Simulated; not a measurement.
# Data sheet: AlNi (DFT)

AlNi:
```
AlNi
1.0
    2.89324     0.00000     0.00000
    0.00000     2.89324     0.00000
    0.00000     0.00000     2.89324
Al Ni
1 1
Direct
  0.00000   0.00000   0.00000
  0.50000   0.50000   0.50000
```

Space group Pm-3m (No. 221), CsCl type; conventional cell a = b = c = 2.8932 Å, α = β = γ = 90.00°.

Method: plane-wave PAW PBE. The cell and atoms are relaxed at this level. Other levels are named where they apply.

Cell and energy:

- Volume per atom: 12.11 Å³
- Density: 5.87 g/cm³
- Formation energy from the elements (no fitted shifts): -651 meV/atom

Electronic structure:

- Electronic character = metallic (no gap)
- Density of states at the Fermi level = 0.43 states/eV per atom (mean over ±0.08 eV)

Magnetism:

Magnetic order: non-magnetic (starting moments vanished)

Mechanics:

* **Bulk modulus (Birch–Murnaghan fit)**: 159 GPa
* **Pressure derivative B′**: 4.3

Measured values beside these (the calculation is for a static lattice, so differences also hold thermal and zero-point effects unless the basis says static lattice):

```tsv
quantity	measured	PBE	basis and source
a (Å)	2.882	2.893	static lattice; 0 K; as given in H. Levämäki, M. P. J. Punkkinen, K. Kokko et al., Physical Review B (2014), arXiv:1402.3671
B₀ (GPa)	156	159	room temperature; as given in arXiv:1910.09660
ΔH_f (eV/atom)	-0.64	-0.65	room temperature; 298 K; as given in Amanda Wang, Ryan Kingsbury, Matthew McDermott et al., Scientific Reports (2021), doi:10.1038/s41598-021-94550-5
```

Symmetry was held in the PBE relaxation. The workflow began spin-polarised and lost its moments. The references are the lowest solids computed at this level, not always the standard phases.

Potentials: the later of the program's two PAW sets.
